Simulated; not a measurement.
# BHO (singlet): one geometry, many settings at distance B1–H3 = 1.872 Å

Aim: run BHO (singlet) at one geometry under a spread of methods and options, and see what each costs and gives.

Method: the settings change from run to run; program: unnamed code, Gaussian basis.

27 further runs of the same task are left out: 4 for a known fault of the program, 2 for a mislabelled method, 16 that didn't finish, 5 set aside as unsound or not needed.

## (1) The system

The geometry derives from a PBE0/def2-TZVP stationary point (not a proven minimum). One bond is set to the value named and the two fragments are kept rigid.

3 atoms, charge 0, spin multiplicity 1.

Atoms are counted from 1 here; the program's logs count them from 0.

Bond lengths: B1–O2 1.198 Å.

Coordinates:

```
B     0.0000    0.0000   -0.2247
O     0.0000    0.0000   -1.4226
H     0.0000    0.0000    1.6473
```

## (2) CASSCF(10,7)/6-31G

The input, in.yaml:

```yaml
crystal:
  periodic: [false, false, false]
  atoms:
    - {symbol: B, position_ang: [0.000000, 0.000000, -0.224680]}
    - {symbol: O, position_ang: [0.000000, 0.000000, -1.422641]}
    - {symbol: H, position_ang: [0.000000, 0.000000, 1.647320]}
basis:
  gaussian: {orbitals: 6-31G}
correlation: {active_space: {window: {electrons: 10, orbitals: 7}}}
```

Launch:

```sh
> dft run in.yaml --threads 1 --pin off --events-out ev --progress --plain --max-ram 2393MiB
```

Log:

```text
Functional definition: HF
  name "HF"
  cite "Fock, Z. Phys. 61, 126 (1930) doi:10.1007/BF01340294"
  parent pbe
  exchange = exact_x
  correlation = 0
233 factors; integrals over basis functions are off by at most 2.0e-4 eV
mean field evaluation 1: about -2717.3866 eV, gradient 4.1e1 eV
mean field evaluation 2: about -2717.3916 eV, gradient 4.1e1 eV
mean field evaluation 4: about -2721.3538 eV, gradient 2.5e0 eV
mean field evaluation 8: about -2721.4041 eV, gradient 5.9e-4 eV
mean field -2721.40410971 eV, -100.0097563980 hartree, gradient 9.9e-7 eV, S^2 0.000000; 0 other end points of the search recorded, 0 dependent functions left out
reference -2721.40410971 eV, -100.0097563980 hartree; 7, 7 occupied and 13, 13 virtual orbitals, 233 factors
state -2723.45373372 eV, -100.0850786908 hartree
Total energy: -2723.45373372 eV, -100.0850786908 hartree
```

Wall time 0.39 s (1 thread of Arm Neoverse V1, shared host).

From the report: 441 determinants; active occupations 2.00, 2.00, 2.00, 1.95, 1.95, 0.05, 0.05.

## (3) CCSD on RHF/6-31G*

Edit in.yaml of step 2 so:

```diff
@@ -7,3 +7,5 @@
 basis:
-  gaussian: {orbitals: 6-31G}
-correlation: {active_space: {window: {electrons: 10, orbitals: 7}}}
+  gaussian: {orbitals: "6-31G*", point_charges: [{charge: 0.50, position_ang: [4.455, 0.493, -0.413]}]}
+magnetization: {spin_polarized: false}
+correlation: {method: ccsd, electrons: valence}
+scf: {omitted_lower_state_checks: [cluster_reference]}
```

The command is unchanged.

Log, shortened:

```text
Functional definition: HF
  name "HF"
  cite "Fock, Z. Phys. 61, 126 (1930) doi:10.1007/BF01340294"
  parent pbe
[...]
298 factors; integrals over basis functions are off by at most 9.4e-4 eV
[...]
mean field -2722.71157519 eV, -100.0578048682 hartree, gradient 2.0e-6 eV, S^2 0.000000; 0 other end points of the search recorded, 0 dependent functions left out; unrestricted orbitals would lower it
2 core orbitals not correlated: weight in the atoms' cores, before any rotation towards them, 1.000 or more for the frozen orbitals, at most 0.000 for the correlated occupied ones
reference -2722.71157519 eV, -100.0578048682 hartree; 5, 5 occupied and 25, 25 virtual orbitals, 298 factors
second order -7.25460849 eV of doubles, -0.00000000 eV of singles
cycle   1  -7.14808214 eV  change    1.1e-1 eV  update   1.1e-1
[...]
cycle  11  -7.64801624 eV  change   -7.4e-7 eV  update   5.3e-6
WARN: the results are in doubt because among natural orbitals full CI differs from the method by -0.082 eV
Total energy: -2730.35959143 eV, -100.3388642810 hartree
In doubt: among natural orbitals full CI differs from the method by -0.082 eV
Checks for a lower state left out: cluster_reference
```

Wall time 0.21 s (1 thread of Arm Neoverse V1, shared host).

From the report: correlation -7.6480 eV; T1 0.024; largest double amplitude 0.20. Mind the lines of doubt at the end of the log.

## (4) MRCISD+Q(relaxed)(10,6)/6-31G

The input, in.yaml:

```yaml
crystal:
  periodic: [false, false, false]
  atoms:
    - {symbol: B, position_ang: [0.000000, 0.000000, -0.224680]}
    - {symbol: O, position_ang: [0.000000, 0.000000, -1.422641]}
    - {symbol: H, position_ang: [0.000000, 0.000000, 1.647320]}
basis:
  gaussian: {orbitals: 6-31G}
correlation: {method: fic_mrcisd_q_relaxed, electrons: valence, active_space: {window: {electrons: 10, orbitals: 6}, states: [{multiplicity: 1, weights: [1, 0.5]}], root: 0}}
```

The command is unchanged.

Log, shortened:

```text
Functional definition: HF
  name "HF"
  cite "Fock, Z. Phys. 61, 126 (1930) doi:10.1007/BF01340294"
  parent pbe
[...]
390 factors; integrals over basis functions are off by at most 1.1e-7 eV
[...]
mean field -2721.40423366 eV, -100.0097609529 hartree, gradient 9.9e-7 eV, S^2 0.000000; 0 other end points of the search recorded, 0 dependent functions left out; unrestricted orbitals would lower it
reference -2721.40423366 eV, -100.0097609529 hartree; 7, 7 occupied and 13, 13 virtual orbitals, 390 factors
state -2722.00987735 eV, -100.0320179482 hartree
state -2715.30255772 eV, -99.7855284982 hartree
contracted CI cycle   1: correlation 0.00000000 eV, 0.0000000000 hartree, residual 2.02e1 eV
contracted CI cycle   2: correlation -4.64721903 eV, -0.1707821494 hartree, residual 4.34e0 eV
contracted CI cycle   3: correlation -4.95813032 eV, -0.1822079287 hartree, residual 1.43e0 eV
[...]
contracted CI cycle   3: correlation -4.79861602 eV, -0.1763458860 hartree, residual 1.75e0 eV
contracted CI cycle   4: correlation -4.86603397 eV, -0.1788234500 hartree, residual 6.28e-1 eV
contracted CI cycle   5: correlation -4.87414777 eV, -0.1791216268 hartree, residual 2.19e-1 eV
contracted CI cycle   6: correlation -4.87507968 eV, -0.1791558738 hartree, residual 8.07e-2 eV
contracted CI cycle   7: correlation -4.87521728 eV, -0.1791609305 hartree, residual 3.61e-2 eV
contracted CI cycle   8: correlation -4.87524285 eV, -0.1791618703 hartree, residual 1.75e-2 eV
contracted CI cycle   9: correlation -4.87524876 eV, -0.1791620872 hartree, residual 6.47e-3 eV
contracted CI cycle  10: correlation -4.87524965 eV, -0.1791621200 hartree, residual 2.38e-3 eV
contracted CI cycle  11: correlation -4.87524976 eV, -0.1791621240 hartree, residual 9.32e-4 eV
state -2715.30255772 eV, -99.7855284982 hartree; corrected -2720.73341699 eV, -99.9851088950 hartree
Total energy: -2727.49988169 eV, -100.2337718864 hartree
```

Run time: 0.78 s. Hardware: 1 thread of Arm Neoverse V1, shared host.

From the report: 18 determinants; active occupations (of the averaged states) 2.00, 2.00, 2.00, 1.88, 1.67, 0.45.

## (5) BCCD on RHF/6-31G*

The input, in.yaml:

```yaml
crystal:
  periodic: [false, false, false]
  atoms:
    - {symbol: B, position_ang: [0.000000, 0.000000, -0.224680]}
    - {symbol: O, position_ang: [0.000000, 0.000000, -1.422641]}
    - {symbol: H, position_ang: [0.000000, 0.000000, 1.647320]}
basis:
  gaussian: {orbitals: "6-31G*"}
magnetization: {spin_polarized: false}
correlation: {method: bccd, electrons: all}
scf: {omitted_lower_state_checks: [cluster_reference]}
```

Same command.

Log, shortened:

```text
Functional definition: HF
  name "HF"
  cite "Fock, Z. Phys. 61, 126 (1930) doi:10.1007/BF01340294"
  parent pbe
[...]
298 factors; integrals over basis functions are off by at most 9.4e-4 eV
[...]
mean field -2722.71795650 eV, -100.0580393767 hartree, gradient 2.1e-6 eV, S^2 0.000000; 0 other end points of the search recorded, 0 dependent functions left out; unrestricted orbitals would lower it
reference -2722.71795650 eV, -100.0580393767 hartree; 7, 7 occupied and 25, 25 virtual orbitals, 298 factors
second order -7.45643750 eV of doubles, -0.00000000 eV of singles
cycle   1  -7.31174512 eV  change    1.4e-1 eV  update   1.1e-1
[...]
cycle  10  -7.80588653 eV  change   -8.6e-6 eV  update   1.5e-5
WARN: the results are in doubt because among natural orbitals full CI differs from the method by -0.091 eV
Total energy: -2730.52384302 eV, -100.3449004156 hartree
In doubt: among natural orbitals full CI differs from the method by -0.091 eV
Checks for a lower state left out: cluster_reference
```

Run time: 0.36 s. Hardware: 1 thread of Arm Neoverse V1, shared host.

From the report: correlation -7.8059 eV; largest double amplitude 0.20. The program marks this result as in doubt; its last lines say why.

## (6) CCSDT(Q)/B on UHF/def2-SVP

The input, in.yaml:

```yaml
crystal:
  periodic: [false, false, false]
  atoms:
    - {symbol: B, position_ang: [0.000000, 0.000000, -0.224680]}
    - {symbol: O, position_ang: [0.000000, 0.000000, -1.422641]}
    - {symbol: H, position_ang: [0.000000, 0.000000, 1.647320]}
basis:
  gaussian: {orbitals: def2-SVP}
magnetization: {spin_polarized: true, initial_magnetization: 0}
correlation: {method: ccsdt_q_b, electrons: outside_noble_gas}
output: {forces: true}
```

Same command.

Log, shortened:

```text
Functional definition: HF
  name "HF"
  cite "Fock, Z. Phys. 61, 126 (1930) doi:10.1007/BF01340294"
  parent pbe
[...]
550 factors; integrals over basis functions are off by at most 1.8e-7 eV
[...]
mean field -2720.74632264 eV, -99.9855831688 hartree, gradient 3.1e-6 eV, S^2 0.225680; 5 other end points of the search recorded, 0 dependent functions left out
determinant -2720.74632264 eV, -99.9855831688 hartree, with singles and doubles -2728.51738297 eV, -100.2711643685 hartree
determinant -2720.69904363 eV, -99.9838456975 hartree, with singles and doubles -2728.54106178 eV, -100.2720345487 hartree
determinant -2720.74632264 eV, -99.9855831688 hartree, with singles and doubles -2728.53015873 eV, -100.2716338690 hartree
determinant -2720.69904363 eV, -99.9838456975 hartree, with singles and doubles -2728.54260379 eV, -100.2720912165 hartree
2 core orbitals not correlated: weight in the atoms' cores, before any rotation towards them, 1.000 or more for the frozen orbitals, at most 0.000 for the correlated occupied ones
reference -2720.69904363 eV, -99.9838456975 hartree; 5, 5 occupied and 26, 26 virtual orbitals, 550 factors
second order -7.46717258 eV of doubles, -0.00000000 eV of singles
cycle   1  -7.36011595 eV  change    1.1e-1 eV  update   1.2e-1
[...]
cycle  14  -8.14379217 eV  change    5.0e-7 eV  update   1.1e-6
perturbative correction -0.02145278 eV, -0.0007883752 hartree
[...]
Total energy: -2728.86428858 eV, -100.2839129148 hartree
Atom 0 at     0.000000     0.000000    -0.224680 Å, force    -0.000000    -0.000000     5.262417 eV/Å
Atom 1 at     0.000000     0.000000    -1.422641 Å, force     0.000000    -0.000000    -1.285363 eV/Å
Atom 2 at     0.000000     0.000000     1.647320 Å, force     0.000000     0.000000    -3.977054 eV/Å
Dipole moment:     0.000000     0.000000     0.463248 e Å
```

Wall time 87 s (1 thread of Arm Neoverse V1, shared host); peak memory 1.2 GiB.

From the report: ⟨S²⟩ of the determinant 0.000 (pure singlet: 0.00); correlation -8.1652 eV; T1 0.023; largest double amplitude 0.19.

## (7) All runs side by side

Where basis and cores are those of an earlier FCI/6-31G run (-2727.5184 eV), and the state is the same kind, the miss against it is given. † marks a result that the program doubts.

| level | correlated | functions | energy (eV) | from FCI (meV) | time |
| --- | --- | --- | --- | --- | --- |
| CASSCF(10,7)/6-31G |  | 20 | -2723.4537 | 4064.7 | 0.39 s |
| CCSD on RHF/6-31G* (beside a point charge) † | valence | 32 | -2730.3596 |  | 0.21 s |
| MRCISD+Q(relaxed)(10,6)/6-31G (lowest root of an average) | valence | 20 | -2727.4999 |  | 0.78 s |
| BCCD on RHF/6-31G* † | all | 32 | -2730.5238 |  | 0.36 s |
| CCSDT(Q)/B on UHF/def2-SVP | outside noble gas | 33 | -2728.8643 |  | 87 s |

## (8) Summary of results

| quantity | value |
| --- | --- |
| runs | 5 |
| quickest | CCSD on RHF/6-31G* (beside a point charge) †, 0.21 s |
| slowest | CCSDT(Q)/B on UHF/def2-SVP, 87 s |

**Reading.** Total energies in different bases, with other cores or another treatment of relativity can't be set against each other. CCSDT(Q)/B on UHF/def2-SVP took 414 times as long as CCSD on RHF/6-31G* (beside a point charge) †; the jobs differ in more than the method. Hartree-Fock, CASSCF and CASCI lack dynamic correlation by design.
